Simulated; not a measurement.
Ti: computed property card

Ti:
```cif
data_Ti2
_chemical_formula_sum 'Ti2'
_space_group_name_H-M_alt 'P 1'
_space_group_IT_number 1
_cell_length_a 2.88806
_cell_length_b 2.88806
_cell_length_c 4.56867
_cell_angle_alpha 90.000
_cell_angle_beta 90.000
_cell_angle_gamma 120.000
loop_
_space_group_symop_operation_xyz
  'x, y, z'
loop_
_atom_site_label
_atom_site_type_symbol
_atom_site_fract_x
_atom_site_fract_y
_atom_site_fract_z
_atom_site_occupancy
Ti1 Ti 0.33333 0.66667 0.75000 1
Ti2 Ti 0.66667 0.33333 0.25000 1
```

Space group P6_3/mmc (No. 194), hcp (Mg type); conventional cell a = b = 2.888 Å, c = 4.569 Å, α = β = 90.00°, γ = 120.00°.

Method: plane-wave PAW PBE+D3(BJ). The cell and atoms are relaxed at this level. Other levels are named where they apply.

Cell and energy:

```yaml
volume_per_atom: 16.50 Å³
density: 4.82 g/cm³
```

Electronic structure:

```yaml
electronic_character: metallic (no gap)
Density of states at the Fermi level: 0.86 states/eV per atom (mean over ±0.08 eV)
```

Measured values beside these (the calculation is for a static lattice, so differences also hold thermal and zero-point effects unless the basis says static lattice):

```tsv
quantity	measured	PBE+D3(BJ)	basis and source
V (Å³/atom)	17.50	16.50	static lattice; 0 K; as given in K. Lejaeghere, V. Van Speybroeck, G. Van Oost et al., Critical reviews in solid state and materials sciences (2013), arXiv:1204.2733
```

The PBE+D3(BJ) relaxation kept the symmetry of its start. The run is not spin-polarised. The pairwise dispersion correction was not fitted to metals. Axis ratios of metals converge slowly with the k-mesh, so a and c are less sure than the volume.

Potentials: the later of the program's two PAW sets.
